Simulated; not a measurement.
In plane-wave PAW LDA, CdCl$_{2}$ in the trigonal phase (R-3m; Cd on 3a, Cl on 6c) relaxes to a = 3.767 Å, c = 17.011 Å. Cd has 6 nearest neighbours from 2.59 Å (octahedral); Cl has 3 nearest neighbours from 2.59 Å (trigonal pyramidal). Its formation energy from the elements is -1.07 eV/atom, with no fitted shifts.

The Kohn–Sham gap is 3.33 eV (indirect). The valence maximum lies at F and the conduction minimum at Γ. HSE06 on the same cell gives 5.10 eV. Gap from LDA with spin–orbit coupling: 3.32 eV. Electrons at the band edge weigh 0.32, 0.32, 0.34 mₑ (principal values).

The bulk modulus is 20.5 GPa. The relaxed-ion elastic constants in GPa are C11 = 62.8, C12 = 24.5, C13 = 13.0, C14 = -1.6, C33 = 24.6, C44 = 6.7. The elastic constants imply a Debye temperature near 189 K. Perturbation theory gives ε∞ = 3.94 (xx = yy), 3.32 (zz). Born charges are Cd +2.27, Cl -1.14 e. Bader charges are Cd +1.06, Cl -0.53 e.

Measured, for comparison: gap (eV) 5.70 [compiled measured gap; temperature not stated; as given in Manish Kothakonda, Aaron D. Kaplan, Eric B. Isaacs et al., ACS Materials Au (2022), arXiv:2208.02841] against 3.33 (3.32 with spin–orbit coupling); HSE06 5.10. The calculation is for a static lattice.

The workflow started from a Materials Project entry (that database holds measured and hypothetical structures alike); the Crystallography Open Database files this formula in space group No. 166, but the cells were not matched. Its standing as an ambient phase is unchecked. Symmetry was held in the LDA relaxation; its stability against distortions is not shown here. A crystal of weakly bound layers computed without a dispersion correction: the cell and the soft elastic constants depend strongly on that. The references are the lowest solids computed at this level, not always the standard phases (solids in place of the gases). Scalar-relativistic: spin–orbit coupling is off unless named, which matters more the heavier the elements.

Potentials: the later of the program's two PAW sets.
